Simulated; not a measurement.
# Data sheet: BaZrO₃ (DFT)

BaZrO3:
```yaml
crystal:
  lattice:
    - [4.18063, 0.00000, 0.00000]
    - [0.00000, 4.18063, 0.00000]
    - [0.00000, 0.00000, 4.18063]
  atoms:
    - { symbol: O, position: [0.00000, 0.50000, 0.50000] }
    - { symbol: O, position: [0.50000, 0.00000, 0.50000] }
    - { symbol: O, position: [0.50000, 0.50000, 0.00000] }
    - { symbol: Ba, position: [0.00000, 0.00000, 0.00000] }
    - { symbol: Zr, position: [0.50000, 0.50000, 0.50000] }
```

Space group Pm-3m (No. 221), cubic perovskite; conventional cell a = 4.181 Å, b = 4.181 Å, c = 4.181 Å, α = 90.00°, β = 90.00°, γ = 90.00°.

Method: PBEsol in a plane-wave PAW code. Structure relaxed to zero pressure with the same functional. Other levels are named where they apply.

**Cell and energy**

| Item | Result |
|---|---|
| Volume per atom | 14.61 Å³ |
| Density | 6.28 g/cm³ |
| Formation energy from the elements (no fitted shifts) | -3.34 eV/atom |

**Electronic structure**

| Item | Value |
|---|---|
| Band gap | 3.17 eV (indirect) |
| Valence-band maximum | on the R–M line, 3 % of the way from R |
| Conduction-band minimum | at Γ |
| Smallest direct gap on the standard path | 3.36 eV |
| Electron effective mass, band 1 of 3 at the edge | 2.7 along [100], 0.69 along [110], 0.55 along [111] (mₑ) |
| Electron effective mass, band 2 of 3 at the edge | 0.34 along [100], 0.54 along [110], 0.45 along [111] (mₑ) |
| Electron effective mass, band 3 of 3 at the edge | 0.34 along [100], 0.34 along [110], 0.45 along [111] (mₑ) |
| Electron effective mass with spin–orbit coupling, band 1 of 2 at the edge | 0.82 along [100], 0.61 along [110], 0.51 along [111] (mₑ) |
| Electron effective mass with spin–orbit coupling, band 2 of 2 at the edge | 0.34 along [100], 0.40 along [110], 0.46 along [111] (mₑ) |
| HSE06 gap on the PBEsol cell | 4.73 eV |
| Gap with spin–orbit coupling | 3.14 eV |

**Mechanics**

| Item | Result |
|---|---|
| Bulk modulus (Birch–Murnaghan fit) | 163 GPa |
| Pressure derivative B′ | 4.4 |
| Elastic constants (relaxed ions, GPa) | C11 = 323, C12 = 82.6, C44 = 85.3 |
| Mechanical stability | stable (all eigenvalues of C positive) |
| Hill bulk and shear moduli | 163 and 97.9 GPa |
| Young's modulus | 245 GPa |
| Poisson's ratio | 0.25 |
| Debye temperature from the elastic constants | 534 K |

**Dielectric response**

| Property | Result |
|---|---|
| Electronic dielectric constant ε∞ (DFPT) | 4.93 |
| Born charges (a third of the trace) | O -2.95, Ba +2.75, Zr +6.10 e |

Measured values beside these (the calculation is for a static lattice, so differences also hold thermal and zero-point effects unless the basis says static lattice):

```tsv
quantity	measured	PBEsol	basis and source
gap (eV)	5.30	3.17 (3.14 with spin–orbit coupling); HSE06 4.73	optical gap; temperature not stated; as given in Woong-Jhae Lee, Hyung Joon Kim, Jeonghun Kang et al., Annual Review of Materials Research (2017), arXiv:1707.09778
a (Å)	4.191	4.181	temperature not stated; as given in arXiv:1010.1170
B₀ (GPa)	189	163	temperature not stated; as given in M. Sepliarsky, R. Machado, S. Tinte et al., Physical review. B. (2023), arXiv:2212.03924
ΔH_f (eV/atom)	-3.69	-3.34	room temperature; 298 K; as given in arXiv:1811.08952
```

The cell was relaxed with PBEsol under the symmetry of its start. The run is not spin-polarised. The references are the lowest solids computed at this level, not always the standard phases (solids in place of the gases). Scalar-relativistic: spin–orbit coupling is off unless named, which matters more the heavier the elements.

Potentials: the later of the program's two PAW sets.
